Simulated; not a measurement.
**H₃O (doublet): one geometry, many settings at distance O1–H3 along a hydrogen transfer = 1.024 Å**

What do other methods and options give for H₃O (doublet) at this geometry, and how long do they take?

The runs use an electronic-structure code, Gaussian basis; the settings change from run to run.

8 further runs of the same task are left out: 1 for a mislabelled method, 7 that didn't finish.

### 1 The geometry

The geometry derives from fragments relaxed apart (PBE0/def2-TZVP) and kept rigid, so it is no stationary point. A hydrogen atom is moved between rigid fragments.

4 atoms, charge 0, spin multiplicity 2.

Atoms are counted from 1 here; the program's logs count them from 0.

Bond lengths: O1–H2 0.960 Å, O1–H3 1.024 Å. Angles: H2–O1–H3 105.1°.

Geometry (Å):

```xyz
4
charge 0, multiplicity 2
O    -0.14336   -0.04909    0.00000
H    -0.39267    0.87748    0.00000
H     0.88064   -0.04909    0.00000
H     1.78764   -0.04909    0.00000
```

### 2 NEVPT2(3,3)/def2-mTZVP

File in.yaml:

```yaml
crystal:
  periodic: [false, false, false]
  atoms:
    - {symbol: O, position_ang: [-0.143360, -0.049094, 0.000000]}
    - {symbol: H, position_ang: [-0.392670, 0.877481, 0.000000]}
    - {symbol: H, position_ang: [0.880640, -0.049094, 0.000000]}
    - {symbol: H, position_ang: [1.787640, -0.049094, 0.000000]}
basis:
  gaussian: {orbitals: def2-mTZVP}
magnetization: {spin_polarized: false, initial_magnetization: 1}
correlation: {method: sc_nevpt2, electrons: outside_noble_gas, active_space: {window: {electrons: 3, orbitals: 3}}}
output: {forces: true}
```

The run is started by

```console
dft run in.yaml --threads 1 --pin off --events-out ev --progress --plain --max-ram 2393MiB
```

What it wrote:

```text
Functional definition: HF
  name "HF"
  cite "Fock, Z. Phys. 61, 126 (1930) doi:10.1007/BF01340294"
  parent pbe
  exchange = exact_x
  correlation = 0
321 factors; integrals over basis functions are off by at most 1.2e-3 eV
mean field evaluation 1: about -2079.6269 eV, gradient 3.0e1 eV
mean field evaluation 2: about -2079.6285 eV, gradient 3.0e1 eV
mean field evaluation 4: about -2081.5998 eV, gradient 2.5e0 eV
mean field evaluation 8: about -2081.6732 eV, gradient 1.2e-1 eV
mean field evaluation 16: about -2079.2350 eV, gradient 4.9e-2 eV
mean field evaluation 32: about -2079.2348 eV, gradient 2.4e-5 eV
mean field -2081.67328810 eV, -76.5000823289 hartree, gradient 2.5e-6 eV, S^2 0.750000; 4 other end points of the search recorded, 0 dependent functions left out
reference -2081.67328810 eV, -76.5000823289 hartree; 6, 5 occupied and 27, 28 virtual orbitals, 321 factors
state -2082.39035791 eV, -76.5264341583 hartree
state -2082.39035791 eV, -76.5264341583 hartree; corrected -2087.77968760 eV, -76.7244883715 hartree
the calculation of the forces begins
Total energy: -2087.77968760 eV, -76.7244883715 hartree
Atom 0 at    -0.143360    -0.049094     0.000000 Å, force    -1.312404    -0.858088    -0.000000 eV/Å
Atom 1 at    -0.392670     0.877481     0.000000 Å, force     0.034031     0.712337    -0.000000 eV/Å
Atom 2 at     0.880640    -0.049094     0.000000 Å, force    -1.901345     0.079737     0.000000 eV/Å
Atom 3 at     1.787640    -0.049094     0.000000 Å, force     3.179718     0.066014    -0.000000 eV/Å
Dipole moment:     0.191177     0.311389    -0.000000 e Å
```

Wall time 0.6 s (1 thread of Intel Xeon Platinum 8488C, shared host).

From the report: 9 determinants; active occupations 1.98, 1.00, 0.02.

### 3 BCCD on ROHF/6-31++G**

Edit in.yaml of step 2 so:

```diff
@@ -8,5 +8,5 @@
 basis:
-  gaussian: {orbitals: def2-mTZVP}
+  gaussian: {orbitals: "6-31++G**"}
 magnetization: {spin_polarized: false, initial_magnetization: 1}
-correlation: {method: sc_nevpt2, electrons: outside_noble_gas, active_space: {window: {electrons: 3, orbitals: 3}}}
-output: {forces: true}
+correlation: {method: bccd, electrons: valence}
+scf: {lower_state_search: light}
```

Same command.

What it wrote (excerpt; [...] marks lines left out):

```text
Functional definition: HF
  name "HF"
  cite "Fock, Z. Phys. 61, 126 (1930) doi:10.1007/BF01340294"
  parent pbe
[...]
336 factors; integrals over basis functions are off by at most 1.2e-3 eV
[...]
mean field -2081.11647463 eV, -76.4796198111 hartree, gradient 2.1e-6 eV, S^2 0.750000; 4 other end points of the search recorded, 0 dependent functions left out
determinant -2081.11647463 eV, -76.4796198111 hartree, with singles and doubles -2087.30942853 eV, -76.7072066695 hartree
determinant -2078.66360739 eV, -76.3894786029 hartree, with singles and doubles -2084.16883456 eV, -76.5917919696 hartree
1 core orbitals not correlated: weight in the atoms' cores, before any rotation towards them, 1.000 or more for the frozen orbitals, at most 0.000 for the correlated occupied ones
reference -2081.11647463 eV, -76.4796198111 hartree; 5, 4 occupied and 31, 32 virtual orbitals, 336 factors
second order -5.87354920 eV of doubles, -0.08578143 eV of singles
cycle   1  -6.18187478 eV  change   -2.1e-1 eV  update   1.8e-2
[...]
cycle  10  -6.19106181 eV  change   -2.4e-8 eV  update   5.0e-6
Total energy: -2087.30753643 eV, -76.7071371361 hartree
```

Wall time 1.3 s (1 thread of Intel Xeon Platinum 8488C, shared host).

From the report: correlation -6.1911 eV; largest double amplitude 0.04.

### 4 CASSCF(1,8)/def2-SVP

Edit in.yaml of step 3 so:

```diff
@@ -8,5 +8,6 @@
 basis:
-  gaussian: {orbitals: "6-31++G**"}
+  gaussian: {orbitals: def2-SVP}
 magnetization: {spin_polarized: false, initial_magnetization: 1}
-correlation: {method: bccd, electrons: valence}
-scf: {lower_state_search: light}
+correlation: {active_space: {window: {electrons: 1, orbitals: 8}, states: [{multiplicity: 2, weights: [0.5, 0.5, 0.5]}]}}
+scf: {lower_state_search: off}
+output: {forces: true}
```

The command is unchanged.

What it wrote (excerpt; [...] marks lines left out):

```text
Functional definition: HF
  name "HF"
  cite "Fock, Z. Phys. 61, 126 (1930) doi:10.1007/BF01340294"
  parent pbe
[...]
470 factors; integrals over basis functions are off by at most 2.2e-7 eV
[...]
mean field -2079.20929758 eV, -76.4095323475 hartree, gradient 1.8e-6 eV, S^2 0.750000; 0 other end points of the search recorded, 0 dependent functions left out
reference -2079.20929758 eV, -76.4095323475 hartree; 6, 5 occupied and 23, 24 virtual orbitals, 470 factors
state -2078.81954729 eV, -76.3952092884 hartree
state -2068.86061393 eV, -76.0292252380 hartree
state -2065.72593234 eV, -75.9140278143 hartree
[...]
Total energy: -2071.13536452 eV, -76.1128207802 hartree
Atom 0 at    -0.143360    -0.049094     0.000000 Å, force    -2.406455    -2.534493     0.000000 eV/Å
Atom 1 at    -0.392670     0.877481     0.000000 Å, force     0.241032     2.276050     0.000000 eV/Å
Atom 2 at     0.880640    -0.049094     0.000000 Å, force     1.427307    -0.321636    -0.000000 eV/Å
Atom 3 at     1.787640    -0.049094     0.000000 Å, force     0.738115     0.580079     0.000000 eV/Å
Dipole moment:     0.289638     0.037563     0.000000 e Å
Checks for a lower state left out: stability, starts, cluster_reference, orbital_swaps, neighbouring_geometries, increment
```

Run time: 0.27 s. Hardware: 1 thread of Intel Xeon Platinum 8488C, shared host.

From the report: 8 determinants; active occupations (of the averaged states) 0.33, 0.33, 0.33, 0.00, 0.00, 0.00, 0.00, 0.00.

### 5 CCSDT on ROHF/cc-pVDZ

Edit in.yaml of step 4 so:

```diff
@@ -8,6 +8,5 @@
 basis:
-  gaussian: {orbitals: def2-SVP}
+  gaussian: {orbitals: cc-pVDZ}
 magnetization: {spin_polarized: false, initial_magnetization: 1}
-correlation: {active_space: {window: {electrons: 1, orbitals: 8}, states: [{multiplicity: 2, weights: [0.5, 0.5, 0.5]}]}}
-scf: {lower_state_search: off}
+correlation: {method: ccsdt, electrons: outside_noble_gas}
 output: {forces: true}
```

Launched as before.

What it wrote (excerpt; [...] marks lines left out):

```text
Functional definition: HF
  name "HF"
  cite "Fock, Z. Phys. 61, 126 (1930) doi:10.1007/BF01340294"
  parent pbe
[...]
468 factors; integrals over basis functions are off by at most 1.9e-7 eV
[...]
mean field -2081.02669256 eV, -76.4763203810 hartree, gradient 2.3e-6 eV, S^2 0.750000; 3 other end points of the search recorded, 0 dependent functions left out
[...]
determinant -2081.02669256 eV, -76.4763203810 hartree, with singles and doubles -2087.27794007 eV, -76.7060494898 hartree
determinant -2078.67408195 eV, -76.3898635359 hartree, with singles and doubles -2084.38396243 eV, -76.5996977732 hartree
1 core orbitals not correlated: weight in the atoms' cores, before any rotation towards them, 1.000 or more for the frozen orbitals, at most 0.000 for the correlated occupied ones
reference -2081.02669256 eV, -76.4763203810 hartree; 5, 4 occupied and 23, 24 virtual orbitals, 468 factors
second order -5.85082570 eV of doubles, -0.09116681 eV of singles
cycle   1  -6.06502334 eV  change   -1.2e-1 eV  update   5.2e-2
[...]
cycle  15  -6.36734709 eV  change    4.7e-7 eV  update   6.4e-7
[...]
Total energy: -2087.39403965 eV, -76.7103160706 hartree
Atom 0 at    -0.143360    -0.049094     0.000000 Å, force    -1.570581    -0.863962    -0.000000 eV/Å
Atom 1 at    -0.392670     0.877481     0.000000 Å, force     0.213032     0.660062    -0.000000 eV/Å
Atom 2 at     0.880640    -0.049094     0.000000 Å, force    -1.417392     0.035041    -0.000000 eV/Å
Atom 3 at     1.787640    -0.049094     0.000000 Å, force     2.774941     0.168860     0.000000 eV/Å
Dipole moment:     0.141727     0.314681    -0.000000 e Å
```

It took 18 s on 1 thread of Intel Xeon Platinum 8488C, shared host; peak memory 0.35 GiB.

From the report: correlation -6.3673 eV; T1 0.024; largest double amplitude 0.04.

### 6 All runs side by side

```tsv
level	correlated	functions	energy (eV)	time
NEVPT2(3,3)/def2-mTZVP	outside noble gas	33	-2087.7797	0.6 s
BCCD on ROHF/6-31++G**	valence	37	-2087.3075	1.3 s
CASSCF(1,8)/def2-SVP (mean of several states)		29	-2071.1354	0.27 s
CCSDT on ROHF/cc-pVDZ	outside noble gas	29	-2087.3940	18 s
```

### 7 What came out

```
quantity                                                  value
    runs                                                      4
quickest  CASSCF(1,8)/def2-SVP (mean of several states), 0.27 s
 slowest                            CCSDT on ROHF/cc-pVDZ, 18 s
```

**Reading.** Total energies in different bases, with other cores or another treatment of relativity can't be set against each other. CCSDT on ROHF/cc-pVDZ took 67 times as long as CASSCF(1,8)/def2-SVP (mean of several states); the jobs differ in more than the method.
